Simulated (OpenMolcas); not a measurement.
# BH (SMILES [BH]) at HF/cc-pVTZ

We compute an optimisation with harmonic vibrations of BH. 

The calculation is run with OpenMolcas 26.06.

**The experiment to reproduce.**

Huber and Herzberg, Constants of Diatomic Molecules quotes, for the gas: harmonic wavenumber 2366.9 cm⁻¹.

The runs below are set against these values where they give the same quantity.

## 1. The molecule

BH: 2 atoms, total charge 0, spin state singlet. SMILES: `[BH]`. Geometry: the measured bond length. The run starts from this shape.

Bond lengths: B1–H2 1.232 Å.

## 2. An optimisation with harmonic vibrations at HF/cc-pVTZ

File run.inp:

```
&GATEWAY
  BasLib
  $CurrDir
  Coord
  2
  angstrom
  B        0.000000       0.000000       0.000000
  H        0.000000       0.000000       1.232400
  Basis
  cc-pVTZ
  Group
  NoSym
>>> EXPORT MOLCAS_MAXITER=50
>>> Do While

&SEWARD

&SCF
  PrOrbitals
  0

&SLAPAF
>>> EndDo
>>> COPY $Project.Opt.xyz $CurrDir/final.xyz
>>> COPY $Project.slapaf.h5 $CurrDir/final.slapaf.h5

&MCKINLEY

&MCLR
  Thermochemistry
  1
  1.0
  298.15
  End of PT
```

The basis set cc-pVTZ is read from a file made from the Basis Set Exchange's data (not shown).

Launch:

```
export MOLCAS_MEM=1860
pymolcas run.inp > run.log
```

Standard output:

```text
--- Start Module: gateway ---

                                              &GATEWAY

                       available to each process: 1.9 GB of memory, 1 thread

 Basis Set     1 Label: B.CC-PVTZ
 Basis set is read from library:.
 basistype.tbl is not found

 Basis Set     2 Label: H.CC-PVTZ
 Basis set is read from library:.
 basistype.tbl is not found

++    Symmetry information:
      ---------------------

                    Character Table for C1

                             E
                    a        1  x, y, xy, Rz, z, xz, Ry, yz, Rx, I
--

++    Basis set information:
      ----------------------

      Basis set label: B.CC-PVTZ.........

      Electronic valence basis set:
      ------------------
      Associated Effective Charge   5.000000 au
      Associated Actual Charge      5.000000 au
      Nuclear Model: Point charge

      Shell  nPrim  nBasis  Cartesian Spherical Contaminant
         s      10       4        X
         p       5       3        X
         d       2       2                 X
         f       1       1                 X

      Basis set label: H.CC-PVTZ.........

      Electronic valence basis set:
      ------------------
      Associated Effective Charge   1.000000 au
      Associated Actual Charge      1.000000 au
      Nuclear Model: Point charge

      Shell  nPrim  nBasis  Cartesian Spherical Contaminant
         s       5       3        X
         p       2       2        X
         d       1       1                 X
--

++    Molecular structure info:
      -------------------------

                    ************************************************
                    **** Cartesian Coordinates / bohr, angstrom ****
                    ************************************************

     Center  Label                x              y              z                     x              y              z
        1      B1               0.000000       0.000000       0.000000              0.000000       0.000000       0.000000
        2      H2               0.000000       0.000000       2.328898              0.000000       0.000000       1.232400
--

            Nuclear Potential Energy              2.14693773 au

--- Stop Module: gateway /rc=_RC_ALL_IS_WELL_ ---

>>> EXPORT MOLCAS_MAXITER = 50

--- Start Module: seward ---

                                              &SEWARD

                       available to each process: 1.9 GB of memory, 1 thread

               SEWARD will generate:
                  Multipole Moment integrals up to order  2
                  Kinetic Energy integrals
                  Nuclear Attraction integrals (point charge)
                  One-Electron Hamiltonian integrals
                  Velocity integrals
                  Orbital angular momentum around (  0.0000   0.0000   0.1953 )
                  Velocity quadrupole around (  0.0000   0.0000   0.1953 )
                  Two-Electron Repulsion integrals

                   Integrals are discarded if absolute value <: 1.00E-14
                   Integral cutoff threshold is set to       <: 1.00E-16

            Nuclear Potential Energy              2.14693773 au

      Basis set specifications :
      Symmetry species         a
      Basis functions           44

--- Stop Module: seward /rc=_RC_ALL_IS_WELL_ ---

--- Start Module: scf ---

                                                &SCF

                       available to each process: 1.9 GB of memory, 1 thread

++    Input section:
      --------------

      Header of the integral files:

      Cartesian coordinates in angstrom:
      -----------------------------------------------------
      No.  Label        X            Y            Z
      -----------------------------------------------------
       1   B1         0.00000000   0.00000000   0.00000000
       2   H2         0.00000000   0.00000000   1.23240000
      -----------------------------------------------------
      Nuclear repulsion energy =    2.14693773
--

++    Orbital specifications:
      -----------------------

      Symmetry species               1
                                     a
      Frozen orbitals                0
      Occupied orbitals              3
      Secondary orbitals            41
      Deleted orbitals               0
      Total number of orbitals      44
      Number of basis functions     44
--

      Molecular charge                           0.000

++    Optimization specifications:
      ----------------------------

      SCF Algorithm: Conventional
      Minimized density differences are used
      Number of density matrices in core                 5
      Maximum number of NDDO SCF iterations            400
      Maximum number of HF SCF iterations              400
      Threshold for SCF energy change             1.00E-09
      Threshold for density matrix                1.00E-04
      Threshold for Fock matrix                   1.50E-04
      Threshold for linear dependence             1.00E-09
      Threshold at which DIIS is turned on        1.50E-01
      Maximum depth in the DIIS procedure                5
      Maximum depth in the BFGS Hessian update          30
      Threshold at which QNR/C2DIIS is turned on  7.50E-02
      Threshold for Norm(delta) (QNR/C2DIIS)      1.00E-03
      All orbitals punched on: SCFORB
--

      Input vectors read from INPORB
      Orbital file label: *Guess orbitals

++ Convergence information
                                   SCF        iterations: Energy and convergence statistics

[... 11 lines left out ...]
       Convergence after   8 Iterations
[... 4 lines left out ...]
 *                                                       Final Results                                                       *
[... 109 lines left out ...]
 Convergence test a la Schlegel.
[... 1 line left out ...]
 Convergence criterion on step/parameter<=: 3.0E-04
[... 18 lines left out ...]
  force constant weighted redundant internal coordinates.
[... 21 lines left out ...]
       +  Value      Threshold Converged? +  Value      Threshold Converged? +
[... 69 lines left out ...]
Iter      Energy       Change     Norm      Max    Element    Max     Element     Final Energy Update Update   Index
[... 12 lines left out ...]
 Convergence not reached yet!
[... 54 lines left out ...]
       +  Value      Threshold Converged? +  Value      Threshold Converged? +
[... 14 lines left out ...]
  Geometrical information of the final structure
[... 6 lines left out ...]
 * Nuclear coordinates of the final structure / bohr     *
[... 69 lines left out ...]
      Nuclear repulsion energy =    2.16510862
[... 40 lines left out ...]
                                   SCF        iterations: Energy and convergence statistics
[... 10 lines left out ...]
 *                                             SCF/KS-DFT Program, Final results                                             *
[... 37 lines left out ...]
      Dipole Moment (debye):
[... 17 lines left out ...]
>>> COPY run.slapaf.h5 final.slapaf.h5
[... 32 lines left out ...]
     Convergence threshold=               1.0000E-04
[... 43 lines left out ...]
      Perturbation no:    2 converged in    4 steps.
[... 15 lines left out ...]
      Perturbation no:    4 converged in    4 steps.
[... 15 lines left out ...]
      Perturbation no:    6 converged in    4 steps.
[... 15 lines left out ...]
      Perturbation no:    8 converged in    4 steps.
[... 107 lines left out ...]
 Thermal contributions to INTERNAL ENERGY:
[... 55 lines left out ...]
 Thermal contributions to INTERNAL ENERGY:
[... 55 lines left out ...]
 Thermal contributions to INTERNAL ENERGY:
[... 55 lines left out ...]
 Thermal contributions to INTERNAL ENERGY:
[... 121 lines left out ...]
     Convergence threshold=               1.0000E-04
[... 43 lines left out ...]
      Perturbation no:    2 converged in    4 steps.
[... 15 lines left out ...]
      Perturbation no:    4 converged in    4 steps.
[... 15 lines left out ...]
      Perturbation no:    6 converged in    4 steps.
[... 1 line left out ...]
 Process perturbation number                     7
        Iteration         Delta     Res(kappa) Res(CI)
            1          0.0210292   1.9561322   0.0000000   0.0000000   0.5089113
            2          0.0008429   0.3032096   0.0000000   0.0000000   0.0203977
            3          0.0000018   0.0176546   0.0000000   0.0000000   0.0000434
            4          0.0000000   0.0003787   0.0000000   0.0000000   0.0000000
      Perturbation no:    7 converged in    4 steps.

 Process perturbation number                     8
        Iteration         Delta     Res(kappa) Res(CI)
            1          0.0210292   1.9561322   0.0000000   0.0000000   0.5089113
            2          0.0008429   0.3032096   0.0000000   0.0000000   0.0203977
            3          0.0000018   0.0176546   0.0000000   0.0000000   0.0000434
            4          0.0000000   0.0003787   0.0000000   0.0000000   0.0000000
      Perturbation no:    8 converged in    4 steps.

 Process perturbation number                     9
        Iteration         Delta     Res(kappa) Res(CI)
            1          0.0142066   1.0350351   0.0000000   0.0000000   0.2855029
            2          0.0001114   0.1333459   0.0000000   0.0000000   0.0022395
            3          0.0000024   0.0141973   0.0000000   0.0000000   0.0000474
            4          0.0000000   0.0021163   0.0000000   0.0000000   0.0000008
            5          0.0000000   0.0001395   0.0000000   0.0000000   0.0000000
      Perturbation no:    9 converged in    5 steps.

      ************************************
      * Harmonic frequencies in cm-1     *
      * Intensities in km/mole           *
      * No correction due to curvilinear *
      * representations has been done    *
      ************************************

    Symmetry a
   ==============

                        1         2         3         4         5         6

     Frequency:        i2.23     i2.23     i0.00      0.00      0.00   2483.12

     Intensity:    9.248E+01 9.248E+01 1.845E-16 2.244E-16 5.117E-21 3.963E+02
[... 7 lines of this table left out ...]
     H2         z    0.00000   0.00000  -0.00000  -0.00000   0.70711  -0.99584

++ Principal components of the normal modes
   ----------------------------------------

   (Only contributions larger than 0.50 times the maximum are printed)

      Mode      1
        Frequency:           i2.23 cm-1
      ---------------------------------
        Ryz                      1.0000
      ---------------------------------

      Mode      2
        Frequency:           i2.23 cm-1
      ---------------------------------
        Rzx                     -1.0000
      ---------------------------------

      Mode      3
        Frequency:           i0.00 cm-1
      ---------------------------------
        Tx                       1.0000
      ---------------------------------

      Mode      4
        Frequency:            0.00 cm-1
      ---------------------------------
        Ty                      -1.0000
      ---------------------------------

      Mode      5
        Frequency:            0.00 cm-1
      ---------------------------------
        Tz                       1.0000
      ---------------------------------

      Mode      6
        Frequency:         2483.12 cm-1
      ---------------------------------
        Bond H2 B1              -1.0000
      ---------------------------------
--

++ Thermochemistry

 *********************
 *                   *
 *  THERMOCHEMISTRY  *
 *                   *
 *********************

 Mass-centered Coordinates (angstrom):
 ********************************************************
 Label        X           Y           Z          Mass
 --------------------------------------------------------
 B1         0.000000    0.000000   -0.102489     11.00931
 H2         0.000000    0.000000    1.119568      1.00783
 --------------------------------------------------------
 Molecular mass:   12.017130
 Rotational Constants (cm-1):   12.2256   12.2256
 Rotational Constants (GHz) :  366.5135  366.5135
 Rotational temperatures (K):   17.5899   17.5899
 Rotational Symmetry factor:  1
 Vibrational temperature (K):
   3572.66
 Number of trans. and rot. degrees of freedom:  5
 ZPVE                 3.550 kcal/mol      0.005657 au.
 ZPVE corrected energy                  -25.124316 au.

 *****************************************************
 Temperature =   298.15 kelvin, Pressure =   1.00 atm
 -----------------------------------------------------
 Molecular Partition Function and Molar Entropy:
                        q/V (M**-3)    S(kcal/mol*K)
 Electronic            1.000000E+00        0.000
 Translational         1.274541E+27       33.402
 Rotational            1.695009E+01        7.612
 Vibrational           2.500244E-03        0.000
 TOTAL                 5.401421E+25       41.014

 Thermal contributions to INTERNAL ENERGY:
 Electronic           0.000 kcal/mol      0.000000 au.
 Translational        0.889 kcal/mol      0.001416 au.
 Rotational           0.592 kcal/mol      0.000944 au.
 Vibrational          3.550 kcal/mol      0.005657 au.
 TOTAL                5.031 kcal/mol      0.008017 au.

 Thermal contributions to
 ENTHALPY             5.624 kcal/mol      0.008962 au.
 GIBBS FREE ENERGY   -6.605 kcal/mol     -0.010525 au.

 Sum of energy and thermal contributions
 INTERNAL ENERGY                        -25.121956 au.
 ENTHALPY                               -25.121012 au.
 GIBBS FREE ENERGY                      -25.140499 au.
 -----------------------------------------------------
--

 ************************************
 *       Polarizabilities           *
 ************************************

       20.0407415974006575
       -0.0000000000000229     20.0407415974007144
        0.0000000000000044     -0.0000000000000041     20.8011997731356217

++    Isotopic shifts:
      ----------------

 ****************************************
 * Isotope shifted frequencies in cm-1  *
 ****************************************

  Single substitutions:
  -----------------------

 Masses:
 =======
  10   1

 Frequencies:
 ============
                         1         2         3         4         5         6

            Freq.      i2.23     i2.23     i0.00      0.00      0.00   2493.46

 Masses:
 =======
  11   2

 Frequencies:
 ============
                         1         2         3         4         5         6

            Freq.      i1.64     i1.64     i0.00      0.00      0.00   1828.57

 Masses:
 =======
  11   3

 Frequencies:
 ============
                         1         2         3         4         5         6

            Freq.      i1.39     i1.39     i0.00      0.00      0.00   1550.70

  Full substitutions:
  -----------------------

 Masses:
 =======
  11   2

 Frequencies:
 ============
                         1         2         3         4         5         6

            Freq.      i1.64     i1.64     i0.00      0.00      0.00   1828.57

 Masses:
 =======
  11   3

 Frequencies:
 ============
                         1         2         3         4         5         6

            Freq.      i1.39     i1.39     i0.00      0.00      0.00   1550.70

 Masses:
 =======
  10   1

 Frequencies:
 ============
                         1         2         3         4         5         6

            Freq.      i2.23     i2.23     i0.00      0.00      0.00   2493.46

--

      The response parameters are written to the file RESP.
--- Stop Module: mclr /rc=_RC_ALL_IS_WELL_ ---

.##################.
.# Happy landing! #.
.##################.

    Timing: Wall=6.82 User=5.06 System=1.71
```

It took 7.2 s on 1 thread of Arm Neoverse V1, shared host; peak memory 0.38 GiB.

## 3. Outcome

At HF/cc-pVTZ:

```
                                                           quantity             value
                                                       total energy      -25.12997 Eh
                                                      dipole moment            1.74 D
                                                        HOMO energy          -9.44 eV
                                                        LUMO energy           1.34 eV
                                                      HOMO–LUMO gap          10.79 eV
                                                harmonic wavenumber         2483 cm⁻¹
                                                  zero-point energy       14.9 kJ/mol
ideal-gas entropy at 298.15 K and 1 atm (symmetry number 1 as used)  41.0 cal/(mol K)
```

In words: At the final geometry: Bond lengths: B1–H2 1.222 Å. The one mode is real, so the shape is a minimum at this level. The measured harmonic wavenumber is 2367 cm⁻¹ (Huber and Herzberg, Constants of Diatomic Molecules); the computed value is 116 cm⁻¹ (5 %) too high.
